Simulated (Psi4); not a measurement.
# SiO (SMILES O=[Si]) at TPSSh/def2-TZVPPD

Aim: the vertical ionisation energy of SiO at TPSSh/def2-TZVPPD, from 2 runs. 

The results are computed with Psi4 1.11.

5 further runs of the same task are left out: 4 that didn't finish, 1 set aside as unsound or not needed.

**What is known from experiment.**

The adiabatic ionisation energy of gaseous SiO is estimated as $11.59 \pm 0.01$ eV from 1+1 REMPI of a laser-ablated plume in a Paul trap, allowing for a lowering of the threshold by the trap field of at most about 17 meV [1]. An earlier photoelectron value, quoted in the same work, is $11.61 \pm 0.01$ eV [1]. The two agree within their uncertainties, though the photoelectron value is reported to disagree with an earlier fit to a Rydberg series [1].

The $A\,^1\Pi \leftarrow X\,^1\Sigma^+$ absorption of SiO in solid neon is a vibrational progression that starts at about 235 nm at 6 K [2] and extends to shorter wavelengths. A very weak progression from laser-vaporised $\mathrm{Mg_2SiO_4}$, also in neon, originates at 234 nm at 6.3 K [3]. In the gas, REMPI places the (5,0) band at 213.977 nm and the (6,0) band at 210.47 nm [1]. These are origins and single vibronic bands, not vertical excitation energies.

The Si–O stretching fundamental in solid neon lies at 1228 $\mathrm{cm^{-1}}$ at 6.3 K [3]; a second study, at 6.5 K, finds 1228.5 $\mathrm{cm^{-1}}$ in one experiment and 1228.0 $\mathrm{cm^{-1}}$ in the others [4]. Anharmonicity puts the harmonic wavenumber of the free molecule roughly 12 $\mathrm{cm^{-1}}$ above its fundamental.

Sources

[1] "IP determination and 1+1 REMPI spectrum of SiO at 210-220 nm with implications for SiO$^{+}$ ion trap loading" (2017, arXiv:1710.08905)
[2] "Formation of silicon oxide grains at low temperature" (2013, arXiv:1312.5517)
[3] "Cold condensation of dust in the ISM" (2015, arXiv:1502.00388)
[4] "Separate silicate and carbonaceous solids formed from mixed atomic and molecular species diffusing in neon ice" (2020, arXiv:2002.10728)

This is context; the session makes no direct comparison.

**1. Starting point**

SiO has 2 atoms, charge 0, and is taken as a singlet. As SMILES, `O=[Si]`. The shape is that of a PBE0-D4/def2-TZVP optimisation.

Bond lengths: O1–Si2 1.509 Å.

**2. A single-point energy at TPSSh/def2-TZVPPD**

Input file calc.in:

```
memory 1600 mb

molecule mol {
  0 1
  O     -0.640700     0.231500    -0.324000
  Si     0.640700    -0.231500     0.324000
  symmetry c1
}

set puream true
set e_convergence 1e-09
set d_convergence 1e-08
set scf_type pk
set dft_radial_points 99
set dft_spherical_points 590

E = energy("tpssh/def2-TZVPPD")
print_variables()
```

The run is started by

```console
$ psi4 -i calc.in -o calc.out -n 1
```

calc.out:

```text
Psi4 1.11 release

   => Loading Basis Set <=

    Name: DEF2-TZVPPD
    Role: ORBITAL
    Keyword: BASIS

         ---------------------------------------------------------
                                   SCF
                              RKS Reference
                        1 Threads,   1525 MiB Core
         ---------------------------------------------------------

  ==> Geometry <==

    Molecular point group: c1
    Full point group: C_inf_v

    Geometry (in Angstrom), charge = 0, multiplicity = 1:

       Center              X                  Y                   Z               Mass
    ------------   -----------------  -----------------  -----------------  -----------------
         O           -0.000000000000    -0.000000000000    -0.959922532603    15.994914619570
         SI           0.000000000000     0.000000000000     0.548805063751    27.976926534650

  Running in c1 symmetry.

  Rotational constants: A = ************  B =      0.72773  C =      0.72773 [cm^-1]
  Rotational constants: A = ************  B =  21816.65947  C =  21816.65947 [MHz]
  Nuclear repulsion =   39.283332351226669

  Charge       = 0
  Multiplicity = 1
  Electrons    = 22
  Nalpha       = 11
  Nbeta        = 11

  ==> Algorithm <==

  SCF Algorithm Type is PK.
  DIIS enabled.
  MOM disabled.
  Fractional occupation disabled.
  Guess Type is SAD.
  Energy threshold   = 1.00e-09
  Density threshold  = 1.00e-08
  Integral threshold = 1.00e-12

  ==> Primary Basis <==

  Basis Set: DEF2-TZVPPD
    Blend: DEF2-TZVPPD
    Number of shells: 30
    Number of basis functions: 88
    Number of Cartesian functions: 101
    Spherical Harmonics?: true
    Max angular momentum: 3

  ==> DFT Potential <==

   => LibXC <=

    Version 7.1.2

   => Composite Functional: TPSSH <=

    TPSSh Hyb-GGA Exchange-Correlation Functional

    Deriv               =              1
    GGA                 =           TRUE
    Meta                =           TRUE

    Exchange Hybrid     =           TRUE
    MP2 Hybrid          =          FALSE

   => Exchange Functionals <=

    0.9000   Tao, Perdew, Staroverov & Scuseria

   => Exact (HF) Exchange <=

    0.1000               HF

   => Correlation Functionals <=

    1.0000   Tao, Perdew, Staroverov & Scuseria

   => LibXC Density Thresholds  <==

    XC_HYB_MGGA_XC_TPSSH:  1.00E-15

   => Molecular Quadrature <=

    Radial Scheme          =       TREUTLER
    Pruning Scheme         =           NONE
    Nuclear Scheme         =       TREUTLER

    Blocking Scheme        =         OCTREE
    BS radius alpha        =              1
    Pruning alpha          =              1
    Radial Points          =             99
    Spherical Points       =            590
    Total Points           =         113634
    Total Blocks           =            953
    Max Points             =            256
    Max Functions          =             87
    Weights Tolerance      =       1.00E-15

  ==> Integral Setup <==

  Using in-core PK algorithm.
   Calculation information:
      Number of atoms:                   2
      Number of AO shells:              30
      Number of primitives:             52
      Number of atomic orbitals:       101
      Number of basis functions:        88

      Integral cutoff                 1.00e-12
      Number of threads:                 1

  Performing in-core PK
  Using 15338972 doubles for integral storage.
  We computed 106462 shell quartets total.
  Whereas there are 108345 unique shell quartets.

  ==> DiskJK: Disk-Based J/K Matrices <==

    J tasked:                  Yes
    K tasked:                  Yes
    wK tasked:                  No
    Memory [MiB]:              497
    Schwarz Cutoff:          1E-12

  Cached 100.0% of DFT collocation blocks in 0.632 [GiB].

  Minimum eigenvalue in the overlap matrix is 5.3048614697E-04.
  Reciprocal condition number of the overlap matrix is 1.0148901106E-04.
    Using symmetric orthogonalization.

  ==> Pre-Iterations <==

  SCF Guess: Superposition of Atomic Densities via on-the-fly atomic UHF (no occupation information).

   -------------------------
    Irrep   Nso     Nmo
   -------------------------
     A         88      88
   -------------------------
    Total      88      88
   -------------------------

  ==> Iterations <==

                        Total Energy        Delta E     RMS |[F,P]|

   @RKS iter SAD:  -364.21833847659485   -3.64218e+02   0.00000e+00
   @RKS iter   1:  -364.43130063230035   -2.12962e-01   1.06681e-02 DIIS/ADIIS
   @RKS iter   2:  -359.13053263920722    5.30077e+00   2.98540e-02 DIIS/ADIIS
   @RKS iter   3:  -364.75723932810735   -5.62671e+00   2.72517e-03 DIIS/ADIIS
   @RKS iter   4:  -364.76917597574982   -1.19366e-02   1.17093e-03 DIIS/ADIIS
   @RKS iter   5:  -364.77326574760036   -4.08977e-03   5.37560e-04 DIIS/ADIIS
   @RKS iter   6:  -364.77417715878551   -9.11411e-04   1.83682e-04 DIIS/ADIIS
   @RKS iter   7:  -364.77428233034630   -1.05172e-04   2.12891e-05 DIIS
   @RKS iter   8:  -364.77428377015019   -1.43980e-06   2.77840e-06 DIIS
   @RKS iter   9:  -364.77428379536889   -2.52187e-08   3.53968e-07 DIIS
   @RKS iter  10:  -364.77428379584546   -4.76575e-10   5.65447e-08 DIIS
   @RKS iter  11:  -364.77428379585524   -9.77707e-12   1.83140e-09 DIIS
  Energy and wave function converged.

  ==> Post-Iterations <==

   Electrons on quadrature grid:
      Ntotal   =   21.9999999821 ; deviation = -1.794e-08

    Orbital Energies [Eh]
    ---------------------

    Doubly Occupied:

       1A    -66.017267     2A    -19.044223     3A     -5.247931
       4A     -3.596866     5A     -3.596866     6A     -3.589762
       7A     -0.924476     8A     -0.422350     9A     -0.320994
      10A     -0.320994    11A     -0.298526

    Virtual:

      12A     -0.090536    13A     -0.090536    14A      0.004192
      15A      0.022831    16A      0.082772    17A      0.082772
      18A      0.089396    19A      0.091037    20A      0.091037
      21A      0.120724    22A      0.120724    23A      0.160848
      24A      0.236072    25A      0.269810    26A      0.269810
      27A      0.277494    28A      0.294468    29A      0.294468
      30A      0.367641    31A      0.367641    32A      0.387489
      33A      0.434940    34A      0.434940    35A      0.523225
      36A      0.523225    37A      0.613959    38A      0.623870
      39A      0.740824    40A      0.740824    41A      0.814216
      42A      0.943625    43A      0.982529    44A      0.982529
      45A      0.996456    46A      0.996456    47A      1.005279
      48A      1.005279    49A      1.094870    50A      1.094870
      51A      1.126174    52A      1.197991    53A      1.197991
      54A      1.435498    55A      1.476375    56A      1.476375
      57A      1.619690    58A      1.759047    59A      1.759047
      60A      2.103434    61A      2.103434    62A      2.291816
      63A      2.789907    64A      2.789907    65A      3.036386
      66A      3.742351    67A      4.307464    68A      4.307466
      69A      4.385407    70A      4.385407    71A      4.556722
      72A      5.183468    73A      5.183468    74A      5.258226
      75A      5.258226    76A      5.388027    77A      5.388027
      78A      5.479979    79A      6.119682    80A      6.119682
      81A      6.403730    82A      6.403740    83A      6.586370
      84A      6.674623    85A      6.674623    86A      6.957558
      87A     11.255357    88A     43.717281

    Final Occupation by Irrep:
              A
    DOCC [    11 ]
    NA   [    11 ]
    NB   [    11 ]

  @RKS Final Energy:  -364.77428379585524

   => Energetics <=

    Nuclear Repulsion Energy =             39.2833323512266688
    One-Electron Energy =                -583.2032362917307182
    Two-Electron Energy =                 205.7661435027733319
    DFT Exchange-Correlation Energy =     -26.6205233581245579
    Empirical Dispersion Energy =           0.0000000000000000
    VV10 Nonlocal Energy =                  0.0000000000000000
    Total Energy =                       -364.7742837958552400

Computation Completed

Properties will be evaluated at   0.000000,   0.000000,   0.000000 [a0]

Properties computed using the SCF density matrix

 Multipole Moments:

 ------------------------------------------------------------------------------------
     Multipole            Electronic (a.u.)      Nuclear  (a.u.)        Total (a.u.)
 ------------------------------------------------------------------------------------

 L = 1.  Multiply by 2.5417464519 to convert [e a0] to [Debye]
 Dipole X            :         -0.0000000            0.0000000           -0.0000000
 Dipole Y            :          0.0000000            0.0000000            0.0000000
 Dipole Z            :          1.1578122            0.0073522            1.1651645
 Magnitude           :                                                    1.1651645

 ------------------------------------------------------------------------------------

	total time  =         12 seconds =       0.20 minutes

  Variable Map:
  ----------------------------------------------------------------------------
  "CURRENT ENERGY"              =>    -364.774283795855
  "CURRENT REFERENCE ENERGY"    =>    -364.774283795855
  "DD SOLVATION ENERGY"         =>       0.000000000000
  "DFT FUNCTIONAL TOTAL ENERGY" =>    -364.774283795855
  "DFT TOTAL ENERGY"            =>    -364.774283795855
  "DFT VV10 ENERGY"             =>       0.000000000000
  "DFT XC ENERGY"               =>     -26.620523358125
  "GRID ELECTRONS ALPHA"        =>      10.999999991029
  "GRID ELECTRONS BETA"         =>      10.999999991029
  "GRID ELECTRONS TOTAL"        =>      21.999999982058
  "NUCLEAR REPULSION ENERGY"    =>      39.283332351227
  "ONE-ELECTRON ENERGY"         =>    -583.203236291731
  "PCM POLARIZATION ENERGY"     =>       0.000000000000
  "PE ENERGY"                   =>       0.000000000000
  "SCF ITERATION ENERGY"        =>    -364.774283795855
  "SCF ITERATIONS"              =>      11.000000000000
  "SCF TOTAL ENERGY"            =>    -364.774283795855
  "TWO-ELECTRON ENERGY"         =>     205.766143502773
  "XC GRID RADIAL POINTS"       =>      99.000000000000
  "XC GRID SPHERICAL POINTS"    =>     590.000000000000
  "XC GRID TOTAL POINTS"        =>  113634.000000000000

  Array Variable Map:
  ----------------------------------------------------------------------------
  "CURRENT DIPOLE"              =>      -0.000000002459 ... 1.165164457196 1 by 3
  "SCF DIPOLE"                  =>      -0.000000002459 ... 1.165164457196 1 by 3
  "SCF TOTAL ENERGIES"          =>    -364.218338476595 ... -364.774283795855 1 by 12

    Psi4 run time: 0:00:11.83
```

Wall time 14 s (1 thread of Intel Xeon Platinum 8223CL at 3.00GHz (Skylake/Cascade Lake), shared host); peak memory 0.98 GiB.

(Part 1 of 2 ends here.)
